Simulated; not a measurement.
# Computed properties of NiSb

NiSb:
```
NiSb
1.0
    3.87762     0.00000     0.00000
   -1.93881     3.35812     0.00000
    0.00000     0.00000     5.03177
Ni Sb
2 2
Direct
  0.00000   0.00000   0.00000
  0.00000   0.00000   0.50000
  0.33333   0.66667   0.25000
  0.66667   0.33333   0.75000
```

Space group P6_3/mmc (No. 194), NiAs type; conventional cell a = b = 3.878 Å, c = 5.032 Å, α = β = 90.00°, γ = 120.00°.

Method: plane-wave PAW LDA. The cell and atoms are relaxed at this level. Other levels are named where they apply.

Cell and energy:

| Item | Value |
|---|---|
| Volume per atom | 16.38 Å³ |
| Density | 9.15 g/cm³ |
| Formation energy from the elements (no fitted shifts) | -0.32 eV/atom |

Electronic structure:

| Property | Value |
|---|---|
| Electronic character | metallic (no gap) |
| Density of states at the Fermi level | 0.46 states/eV per atom (mean over ±0.08 eV) |

Mechanics:

| Quantity | Result |
|---|---|
| Bulk modulus (Birch–Murnaghan fit) | 1410 kbar |
| Pressure derivative B′ | 4.8 |
| Elastic constants (relaxed ions, GPa) | C11 = 212, C12 = 112, C13 = 98.2, C33 = 219, C44 = 74.3 |
| Mechanical stability | stable (all eigenvalues of C positive) |
| Hill bulk and shear moduli | 140 and 61.1 GPa |
| Young's modulus | 160 GPa |
| Poisson's ratio | 0.31 |
| Debye temperature from the elastic constants | 339 K |

Phonons:

| Item | Result |
|---|---|
| Highest zone-centre frequency | 271 cm⁻¹ |
| Zone-centre stability | no imaginary mode at Γ |

Measured values beside these (the calculation is for a static lattice, so differences also hold thermal and zero-point effects unless the basis says static lattice):

```tsv
quantity	measured	LDA	basis and source
ΔH_f (eV/atom)	-0.34	-0.32	room temperature; 298 K; sources disagree; as given in Yubo Zhang, Daniil A. Kitchaev, Julia Yang et al., npj Computational Materials (2018), doi:10.1038/s41524-018-0065-z
```

The cell was relaxed with LDA under the symmetry of its start. The run is not spin-polarised. As this level gives no gap, shear constants depend on the k-mesh and smearing (Fermi–Dirac, 0.1 eV here). As this level gives no gap, phonon frequencies hold no LO–TO term and depend on the k-mesh and smearing (Fermi–Dirac, 0.1 eV here). On the denser mesh and wider smearing of the elastic run this cell carries a stress of 0.3 GPa. The references are the lowest solids computed at this level, not always the standard phases. Spin–orbit coupling is left out wherever it is not named.

Potentials: the later of the program's two PAW sets.
